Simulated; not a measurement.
# Si2C+ (quartet): correlated methods under varied settings

What do other methods and options give for Si2C+ (quartet) at this geometry, and how long do they take?

Method: the settings change from run to run; program: unnamed code, Gaussian basis.

18 further runs of the same task are left out: 6 that didn't finish, 12 set aside as unsound or not needed.

## Step 1: What is computed

The geometry is a PBE0/def2-TZVP stationary point (not a proven minimum) of the parent state, kept for this charge and spin.

3 atoms, charge 1, spin multiplicity 4.

Atoms are counted from 1 here; the program's logs count them from 0.

Bond lengths: C1–Si2 1.825 Å, C1–Si3 1.757 Å, Si2–Si3 2.287 Å. Angles: Si2–C1–Si3 79.3°, C1–Si2–Si3 49.0°, C1–Si3–Si2 51.6°.

## Step 2: MP2 on ROHF/cc-pVDZ

in.yaml reads:

```yaml
crystal:
  periodic: [false, false, false]
  atoms:
    - {symbol: C, position_ang: [0.000000, -1.134324, -0.058627]}
    - {symbol: Si, position_ang: [0.000000, 0.227422, 1.155842]}
    - {symbol: Si, position_ang: [0.000000, 0.257669, -1.130771]}
basis:
  gaussian: {orbitals: cc-pVDZ}
total_charge: 1
magnetization: {spin_polarized: false, initial_magnetization: 3}
correlation: {method: mp2, electrons: valence}
```

Run with:

```console
dft run in.yaml --threads 1 --pin off --events-out ev --progress --plain --max-ram 2393MiB
```

Standard output:

```text
Functional definition: HF
  name "HF"
  cite "Fock, Z. Phys. 61, 126 (1930) doi:10.1007/BF01340294"
  parent pbe
  exchange = exact_x
  correlation = 0
503 factors; integrals over basis functions are off by at most 8.2e-4 eV
mean field evaluation 1: about -16737.1129 eV, gradient 3.3e1 eV
mean field evaluation 2: about -16737.1218 eV, gradient 3.3e1 eV
mean field evaluation 4: about -16741.6728 eV, gradient 3.3e0 eV
mean field evaluation 8: about -16741.8918 eV, gradient 1.2e-1 eV
mean field evaluation 16: about -16741.0442 eV, gradient 1.8e0 eV
mean field evaluation 32: about -16741.7149 eV, gradient 1.5e0 eV
mean field evaluation 64: about -16741.6781 eV, gradient 4.0e0 eV
mean field -16741.89155601 eV, -615.2531666215 hartree, gradient 3.0e-6 eV, S^2 3.750000; 8 other end points of the search recorded, 0 dependent functions left out
mean field evaluation 96: about -16742.2924 eV, gradient 7.0e-4 eV
mean field evaluation 128: about -16741.3412 eV, gradient 1.1e0 eV
11 core orbitals not correlated: weight in the atoms' cores, before any rotation towards them, 1.000 or more for the frozen orbitals, at most 0.000 for the correlated occupied ones
reference -16741.89155601 eV, -615.2531666215 hartree; 7, 4 occupied and 32, 35 virtual orbitals, 503 factors
second order -6.69974746 eV of doubles, -0.20135163 eV of singles
Total energy: -16748.79265510 eV, -615.5067773355 hartree
```

It took 3.2 s on 1 thread of Arm Neoverse V1, shared host.

## Step 3: MP2 on UHF/cc-pVDZ

in.yaml reads:

```yaml
crystal:
  periodic: [false, false, false]
  atoms:
    - {symbol: C, position_ang: [0.000000, -1.134324, -0.058627]}
    - {symbol: Si, position_ang: [0.000000, 0.227422, 1.155842]}
    - {symbol: Si, position_ang: [0.000000, 0.257669, -1.130771]}
basis:
  gaussian: {orbitals: cc-pVDZ, point_charges: [{charge: -1.00, position_ang: [4.486, 0.498, 0.090]}]}
total_charge: 1
magnetization: {spin_polarized: true, initial_magnetization: 3}
correlation: {method: mp2, electrons: outside_noble_gas}
```

The command is unchanged.

Standard output, shortened:

```text
Functional definition: HF
  name "HF"
  cite "Fock, Z. Phys. 61, 126 (1930) doi:10.1007/BF01340294"
  parent pbe
[...]
503 factors; integrals over basis functions are off by at most 8.5e-4 eV
[...]
mean field -16745.42723582 eV, -615.3831004583 hartree, gradient 9.3e-6 eV, S^2 3.897877; 9 other end points of the search recorded, 0 dependent functions left out
11 core orbitals not correlated: weight in the atoms' cores, before any rotation towards them, 1.000 or more for the frozen orbitals, at most 0.000 for the correlated occupied ones
reference -16745.42723582 eV, -615.3831004583 hartree; 7, 4 occupied and 32, 35 virtual orbitals, 503 factors
second order -6.18900295 eV of doubles, -0.00000000 eV of singles
Total energy: -16751.61623878 eV, -615.6105421217 hartree
```

It took 1.9 s on 1 thread of Arm Neoverse V1, shared host.

From the report: ⟨S²⟩ of the determinant 3.898 (pure quartet: 3.75).

## Step 4: MP2 on UHF/6-31G*

in.yaml reads:

```yaml
crystal:
  periodic: [false, false, false]
  atoms:
    - {symbol: C, position_ang: [0.000000, -1.134324, -0.058627]}
    - {symbol: Si, position_ang: [0.000000, 0.227422, 1.155842]}
    - {symbol: Si, position_ang: [0.000000, 0.257669, -1.130771]}
basis:
  gaussian: {orbitals: "6-31G*"}
total_charge: 1
magnetization: {spin_polarized: true, initial_magnetization: 3}
correlation: {method: mp2, electrons: all}
accuracy: high
```

Same command.

Standard output, shortened:

```text
Functional definition: HF
  name "HF"
  cite "Fock, Z. Phys. 61, 126 (1930) doi:10.1007/BF01340294"
  parent pbe
[...]
1054 factors; integrals over basis functions are off by at most 3.4e-9 eV
[...]
mean field -16741.25959956 eV, -615.2299426507 hartree, gradient 1.9e-8 eV, S^2 3.903725; 11 other end points of the search recorded, 0 dependent functions left out
reference -16741.25959956 eV, -615.2299426507 hartree; 18, 15 occupied and 35, 38 virtual orbitals, 1054 factors
second order -6.87731687 eV of doubles, -0.00000000 eV of singles
Total energy: -16748.13691643 eV, -615.4826793839 hartree
```

Run time: 4.1 s. Hardware: 1 thread of Arm Neoverse V1, shared host.

From the report: ⟨S²⟩ of the determinant 3.904 (pure quartet: 3.75).

## Step 5: MP2 on UHF/cc-pVDZ

Changes to in.yaml since step 4:

```diff
@@ -7,6 +7,6 @@
 basis:
-  gaussian: {orbitals: "6-31G*"}
+  gaussian: {orbitals: cc-pVDZ, fitting: {mean_field: def2-universal-jkfit}}
 total_charge: 1
 magnetization: {spin_polarized: true, initial_magnetization: 3}
-correlation: {method: mp2, electrons: all}
-accuracy: high
+correlation: {method: mp2, electrons: outside_noble_gas}
+output: {forces: true}
```

Same command.

Standard output, shortened:

```text
Functional definition: HF
  name "HF"
  cite "Fock, Z. Phys. 61, 126 (1930) doi:10.1007/BF01340294"
  parent pbe
[...]
331 factors; integrals over basis functions are off by at most 1.9e-2 eV
[...]
mean field -16742.29130827 eV, -615.2678572461 hartree, gradient 2.7e-6 eV, S^2 3.894943; 11 other end points of the search recorded, 0 dependent functions left out
11 core orbitals not correlated: weight in the atoms' cores, before any rotation towards them, 1.000 or more for the frozen orbitals, at most 0.000 for the correlated occupied ones
reference -16742.29130827 eV, -615.2678572461 hartree; 7, 4 occupied and 32, 35 virtual orbitals, 331 factors
second order -6.20332278 eV of doubles, -0.00000000 eV of singles
[...]
Total energy: -16748.49463105 eV, -615.4958251536 hartree
Atom 0 at     0.000000    -1.134324    -0.058627 Å, force     0.000000    -0.800224     1.066947 eV/Å
Atom 1 at     0.000000     0.227422     1.155842 Å, force     0.000000    -0.274357     0.004020 eV/Å
Atom 2 at     0.000000     0.257669    -1.130771 Å, force    -0.000000     1.074581    -1.070967 eV/Å
Dipole moment:    -0.000000     0.411249     0.030657 e Å
```

It took 2.6 s on 1 thread of Arm Neoverse V1, shared host.

From the report: ⟨S²⟩ of the determinant 3.895 (pure quartet: 3.75).

## Step 6: CASSCF(7,5)/cc-pVDZ

in.yaml reads:

```yaml
crystal:
  periodic: [false, false, false]
  atoms:
    - {symbol: C, position_ang: [0.000000, -1.134324, -0.058627]}
    - {symbol: Si, position_ang: [0.000000, 0.227422, 1.155842]}
    - {symbol: Si, position_ang: [0.000000, 0.257669, -1.130771]}
basis:
  gaussian: {orbitals: cc-pVDZ}
total_charge: 1
magnetization: {spin_polarized: false, initial_magnetization: 3}
correlation: {active_space: {window: {electrons: 7, orbitals: 5}}}
```

The command is unchanged.

Standard output:

```text
Functional definition: HF
  name "HF"
  cite "Fock, Z. Phys. 61, 126 (1930) doi:10.1007/BF01340294"
  parent pbe
  exchange = exact_x
  correlation = 0
503 factors; integrals over basis functions are off by at most 8.2e-4 eV
mean field evaluation 1: about -16737.1129 eV, gradient 3.3e1 eV
mean field evaluation 2: about -16737.1218 eV, gradient 3.3e1 eV
mean field evaluation 4: about -16741.6728 eV, gradient 3.3e0 eV
mean field evaluation 8: about -16741.8918 eV, gradient 1.2e-1 eV
mean field evaluation 16: about -16741.0442 eV, gradient 1.8e0 eV
mean field evaluation 32: about -16741.7149 eV, gradient 1.5e0 eV
mean field evaluation 64: about -16741.6781 eV, gradient 4.0e0 eV
mean field -16741.89155601 eV, -615.2531666215 hartree, gradient 3.0e-6 eV, S^2 3.750000; 8 other end points of the search recorded, 0 dependent functions left out
reference -16741.89155601 eV, -615.2531666215 hartree; 18, 15 occupied and 32, 35 virtual orbitals, 503 factors
state -16742.00033663 eV, -615.2571642356 hartree
Total energy: -16742.00033663 eV, -615.2571642356 hartree
```

It took 3.8 s on 1 thread of Arm Neoverse V1, shared host.

From the report: 10 determinants; active occupations 1.99, 1.99, 1.01, 1.01, 1.00.

## Step 7: NEVPT2(5,6)/6-31G

Changes to in.yaml since step 6:

```diff
@@ -7,5 +7,6 @@
 basis:
-  gaussian: {orbitals: cc-pVDZ}
+  gaussian: {orbitals: 6-31G}
 total_charge: 1
 magnetization: {spin_polarized: false, initial_magnetization: 3}
-correlation: {active_space: {window: {electrons: 7, orbitals: 5}}}
+correlation: {method: sc_nevpt2, electrons: outside_noble_gas, active_space: {window: {electrons: 5, orbitals: 6}}}
+output: {forces: true}
```

Same command.

Standard output, shortened:

```text
Functional definition: HF
  name "HF"
  cite "Fock, Z. Phys. 61, 126 (1930) doi:10.1007/BF01340294"
  parent pbe
[...]
407 factors; integrals over basis functions are off by at most 9.0e-5 eV
[...]
mean field -16738.74806709 eV, -615.1376455347 hartree, gradient 7.1e-6 eV, S^2 3.750000; 17 other end points of the search recorded, 0 dependent functions left out
reference -16738.74806709 eV, -615.1376455347 hartree; 18, 15 occupied and 17, 20 virtual orbitals, 407 factors
state -16739.61257582 eV, -615.1694156444 hartree
state -16739.61257582 eV, -615.1694156444 hartree; corrected -16743.37677691 eV, -615.3077474831 hartree
[...]
Total energy: -16743.37677691 eV, -615.3077474831 hartree
Atom 0 at     0.000000    -1.134324    -0.058627 Å, force     0.000000    -3.472158     1.042666 eV/Å
Atom 1 at     0.000000     0.227422     1.155842 Å, force    -0.000000     0.970107     1.752535 eV/Å
Atom 2 at     0.000000     0.257669    -1.130771 Å, force    -0.000000     2.502051    -2.795201 eV/Å
Dipole moment:     0.000000     0.341940     0.039433 e Å
```

It took 4.2 s on 1 thread of Arm Neoverse V1, shared host.

From the report: 44 determinants; active occupations 1.91, 1.01, 0.99, 0.99, 0.09, 0.01.

## Step 8: HF/cc-pVDZ

in.yaml reads:

```yaml
crystal:
  periodic: [false, false, false]
  atoms:
    - {symbol: C, position_ang: [0.000000, -1.134324, -0.058627]}
    - {symbol: Si, position_ang: [0.000000, 0.227422, 1.155842]}
    - {symbol: Si, position_ang: [0.000000, 0.257669, -1.130771]}
basis:
  gaussian: {orbitals: cc-pVDZ}
total_charge: 1
magnetization: {spin_polarized: false, initial_magnetization: 3}
hamiltonian: {xc: hf}
output: {orbitals: {seedname: orbitals}}
```

Same command.

Standard output:

```text
Functional definition: HF
  name "HF"
  cite "Fock, Z. Phys. 61, 126 (1930) doi:10.1007/BF01340294"
  parent pbe
  exchange = exact_x
  correlation = 0
503 factors; integrals over basis functions are off by at most 8.2e-4 eV
mean field evaluation 1: about -16737.1129 eV, gradient 3.3e1 eV
mean field evaluation 2: about -16737.1218 eV, gradient 3.3e1 eV
mean field evaluation 4: about -16741.6728 eV, gradient 3.3e0 eV
mean field evaluation 8: about -16741.8918 eV, gradient 1.2e-1 eV
mean field evaluation 16: about -16739.9351 eV, gradient 1.0e1 eV
mean field evaluation 32: about -16741.4264 eV, gradient 7.0e-1 eV
mean field evaluation 64: about -16741.6139 eV, gradient 2.0e0 eV
mean field evaluation 96: about -16741.1454 eV, gradient 6.3e-1 eV
mean field evaluation 128: about -16741.8672 eV, gradient 7.6e-1 eV
mean field -16741.89155601 eV, -615.2531666215 hartree, gradient 2.4e-5 eV, S^2 3.750000; 3 other end points of the search recorded, 0 dependent functions left out
reference -16741.89155601 eV, -615.2531666215 hartree; 18, 15 occupied and 32, 35 virtual orbitals, 503 factors
Total energy: -16741.89155601 eV, -615.2531666215 hartree
```

Wall time 1.3 s (1 thread of Arm Neoverse V1, shared host).

## Step 9: NEVPT2(3,10)/6-31G

Changes to in.yaml since step 8:

```diff
@@ -7,6 +7,6 @@
 basis:
-  gaussian: {orbitals: cc-pVDZ}
+  gaussian: {orbitals: 6-31G}
 total_charge: 1
 magnetization: {spin_polarized: false, initial_magnetization: 3}
-hamiltonian: {xc: hf}
-output: {orbitals: {seedname: orbitals}}
+correlation: {method: sc_nevpt2, electrons: valence, active_space: {window: {electrons: 3, orbitals: 10}}}
+output: {forces: true}
```

Launched as before.

Standard output, shortened:

```text
Functional definition: HF
  name "HF"
  cite "Fock, Z. Phys. 61, 126 (1930) doi:10.1007/BF01340294"
  parent pbe
[...]
407 factors; integrals over basis functions are off by at most 9.0e-5 eV
[...]
mean field -16738.74806709 eV, -615.1376455347 hartree, gradient 7.1e-6 eV, S^2 3.750000; 17 other end points of the search recorded, 0 dependent functions left out
reference -16738.74806709 eV, -615.1376455347 hartree; 18, 15 occupied and 17, 20 virtual orbitals, 407 factors
state -16738.90683896 eV, -615.1434802932 hartree
state -16738.90683896 eV, -615.1434802932 hartree; corrected -16743.27936244 eV, -615.3041675674 hartree
WARN: 2 active orbitals are nearly empty or full. The corrections depend on them more than the energy does, and are more stable in an active space without them
[...]
Total energy: -16743.27936244 eV, -615.3041675674 hartree
Atom 0 at     0.000000    -1.134324    -0.058627 Å, force    -0.000000    -3.861346     1.058725 eV/Å
Atom 1 at     0.000000     0.227422     1.155842 Å, force     0.000000     1.141966     1.816616 eV/Å
Atom 2 at     0.000000     0.257669    -1.130771 Å, force     0.000000     2.719380    -2.875342 eV/Å
Dipole moment:     0.000000     0.333869     0.041346 e Å
```

It took 15 s on 1 thread of Arm Neoverse V1, shared host.

From the report: 120 determinants; active occupations 1.00, 1.00, 0.99, 0.00, 0.00, 0.00, 0.00, 0.00, 0.00, 0.00. The report marks this result as in doubt.

## Step 10: BCCD(T) on ROHF/def2-mTZVP

in.yaml reads:

```yaml
crystal:
  periodic: [false, false, false]
  atoms:
    - {symbol: C, position_ang: [0.000000, -1.134324, -0.058627]}
    - {symbol: Si, position_ang: [0.000000, 0.227422, 1.155842]}
    - {symbol: Si, position_ang: [0.000000, 0.257669, -1.130771]}
basis:
  gaussian: {orbitals: def2-mTZVP, point_charges: [{charge: -1.00, position_ang: [3.881, -0.375, 0.689]}]}
total_charge: 1
magnetization: {spin_polarized: false, initial_magnetization: 3}
correlation: {method: bccd_t, electrons: outside_noble_gas}
output: {forces: true}
```

The command is unchanged.

Standard output, shortened:

```text
Functional definition: HF
  name "HF"
  cite "Fock, Z. Phys. 61, 126 (1930) doi:10.1007/BF01340294"
  parent pbe
[...]
535 factors; integrals over basis functions are off by at most 1.0e-3 eV
[...]
mean field -16745.53889213 eV, -615.3872037517 hartree, gradient 2.3e-6 eV, S^2 3.750000; 11 other end points of the search recorded, 0 dependent functions left out
[...]
determinant -16745.53889213 eV, -615.3872037517 hartree, with singles and doubles -16753.01099273 eV, -615.6617983842 hartree
determinant -16745.23024524 eV, -615.3758611880 hartree, with singles and doubles -16752.17425118 eV, -615.6310486992 hartree
determinant -16745.14298851 eV, -615.3726545622 hartree, with singles and doubles -16751.92889482 eV, -615.6220320193 hartree
determinant -16742.08770849 eV, -615.2603750925 hartree, with singles and doubles -16749.30745087 eV, -615.5256957311 hartree
11 core orbitals not correlated: weight in the atoms' cores, before any rotation towards them, 1.000 or more for the frozen orbitals, at most 0.000 for the correlated occupied ones
reference -16745.53889213 eV, -615.3872037517 hartree; 7, 4 occupied and 45, 48 virtual orbitals, 535 factors
second order -6.72790293 eV of doubles, -0.20137421 eV of singles
cycle   1  -7.42446017 eV  change   -1.3e-1 eV  update   2.1e-2
[...]
cycle  23  -7.43738042 eV  change    5.4e-8 eV  update   3.7e-7
perturbative correction -0.55124616 eV, -0.0202579227 hartree
[...]
Total energy: -16753.52751870 eV, -615.6807803636 hartree
Atom 0 at     0.000000    -1.134324    -0.058627 Å, force    -0.082316    -1.539133     0.809073 eV/Å
Atom 1 at     0.000000     0.227422     1.155842 Å, force     0.630568     0.111435     0.122159 eV/Å
Atom 2 at     0.000000     0.257669    -1.130771 Å, force     0.338080     1.258601    -0.864417 eV/Å
Dipole moment:     0.302773     0.318873     0.134611 e Å
```

Wall time 21 s (1 thread of Arm Neoverse V1, shared host); peak memory 0.32 GiB.

From the report: correlation -7.9886 eV; largest double amplitude 0.09.

## Step 11: All runs side by side

 † marks a result that the program doubts.

```tsv
level	correlated	functions	energy (eV)	time
MP2 on ROHF/cc-pVDZ	valence	50	-16748.7927	3.2 s
MP2 on UHF/cc-pVDZ (beside a point charge)	outside noble gas	50	-16751.6162	1.9 s
MP2 on UHF/6-31G*	all	53	-16748.1369	4.1 s
MP2 on UHF/cc-pVDZ	outside noble gas	50	-16748.4946	2.6 s
CASSCF(7,5)/cc-pVDZ		50	-16742.0003	3.8 s
NEVPT2(5,6)/6-31G	outside noble gas	35	-16743.3768	4.2 s
HF/cc-pVDZ		50	-16741.8916	1.3 s
NEVPT2(3,10)/6-31G †	valence	35	-16743.2794	15 s
BCCD(T) on ROHF/def2-mTZVP (beside a point charge)	outside noble gas	63	-16753.5275	21 s
```

## Step 12: What came out

```
quantity                                                     value
    runs                                                         9
quickest                                         HF/cc-pVDZ, 1.3 s
 slowest  BCCD(T) on ROHF/def2-mTZVP (beside a point charge), 21 s
```

Total energies in different bases, with other cores or another treatment of relativity can't be set against each other. BCCD(T) on ROHF/def2-mTZVP (beside a point charge) took 16 times as long as HF/cc-pVDZ; the jobs differ in more than the method.
